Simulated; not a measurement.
# Phonon frequencies of one carbide, zinc-blende 3C-SiC, at the zone-boundary points X and L

Method: LC-ωPBE (PAW). References are measured values at room or unstated temperature, uncorrected unless marked, so that the deviations hold thermal and zero-point effects besides the level's error.

Values in cm⁻¹.

```json
[
 {"solid": "3C-SiC (L TA)", "reference": "266", "LC-ωPBE": "279", "deviation (%)": "+4.9"},
 {"solid": "3C-SiC (L LO)", "reference": "838", "LC-ωPBE": "901", "deviation (%)": "+7.5"},
 {"solid": "3C-SiC (X LA)", "reference": "640", "LC-ωPBE": "670", "deviation (%)": "+4.7"},
 {"solid": "3C-SiC (X TA)", "reference": "373", "LC-ωPBE": "392", "deviation (%)": "+5.1"},
 {"solid": "3C-SiC (X LO)", "reference": "829", "LC-ωPBE": "?", "deviation (%)": "?"},
 {"solid": "3C-SiC (X TO)", "reference": "761", "LC-ωPBE": "813", "deviation (%)": "+6.8"},
 {"solid": "3C-SiC (L LA)", "reference": "610", "LC-ωPBE": "647", "deviation (%)": "+6.1"},
 {"solid": "3C-SiC (L TO)", "reference": "766", "LC-ωPBE": "816", "deviation (%)": "+6.5"}
]
```

Task: Estimate the withheld LC-ωPBE value.

Result: The deviations of the other rows run from +4.7 % to +7.5 %, with a median of +6.1 %; carried to the reference 829 it gives 880 cm⁻¹. The run gives 892 cm⁻¹ (+7.6 %), +1.4 % from the estimate, outside the range of the other rows; the row was drawn at random, and such an estimate is rough. Over these 8 values the mean deviation is +6.2 %, the mean absolute deviation 6.2 % (median 6.3 %), and the worst case 3C-SiC (X LO) at +7.6 %; the value is above the reference in 8 of 8 cases.

Differences are worked out from the printed values.

Each level is taken at its own relaxed cell. The program's density-functional and Hartree–Fock values are scalar-relativistic unless marked +SOC, with PAW data made under PBE.

Not in this set, of the carbides with a reference value in our tables and a result at some level: 7 for no value at LC-ωPBE (not run, a failed fit, an unstable or unbound cell, or a value held back for tests). These can be a level's best or worst cases. Solids without a released value at any level aren't counted. Layered and molecular crystals are counted apart.

References as tabulated in Wang et al. (1996), arXiv:mtrl-th/9510002.
